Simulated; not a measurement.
Diatomic F₂, closed-shell singlet (the spin of the measured ground state).

The constants come from a fifth-degree fit in 1/R (seven points, main isotopes). In def2 and cc sets the state is the lowest found near the PBE0 minimum, followed along R. The singlet is held restricted. HF and MP2 rows in def2 and cc sets belong to the determinant that coupled cluster picked by its CCSD energy.

Correlated levels freeze the cores. CBS: X⁻³ extrapolation of the correlation energy, Hartree–Fock from the larger set.

Programs: an electronic-structure code (Gaussian orbitals).

Task: What bond length and harmonic frequency does B3LYP/def2-TZVPP give, and what D_e (from each atom's lowest state at the same level)?

Result: r_e = 1.396 Å, ω_e = 1049 cm⁻¹, D_e = 1.61 eV.

Task: What bond length and harmonic frequency does SCS-MP2/aug-cc-pV5Z give?

Result: r_e = 1.406 Å, ω_e = 965 cm⁻¹.

Task: What bond length and harmonic frequency does CCSD(T)/CBS(aug-cc-pVQZ, aug-cc-pV5Z) give, and what D_e (from each atom's lowest state at the same level)?

Result: r_e = 1.410 Å, ω_e = 931 cm⁻¹, D_e = 1.67 eV.

Measured for the ground state: r_e 1.4119 Å [Huber and Herzberg (1979), NIST Chemistry WebBook]. ω_e 916.93 cm-1, ω_e x_e 11.322 cm-1, B_e 0.88929 cm-1, α_e 0.012595 cm-1 [Irikura, J. Phys. Chem. Ref. Data 36, 389 (2007)]. D_0 1.602 eV [from 0 K enthalpies of formation in NIST CCCBDB].

Doubts at one or more of the structures used: a restricted determinant that unrestricted orbitals would lower (SCS-MP2/aug-cc-pV5Z, CCSD(T)/CBS(aug-cc-pVQZ, aug-cc-pV5Z)).

The program is an electronic-structure code.
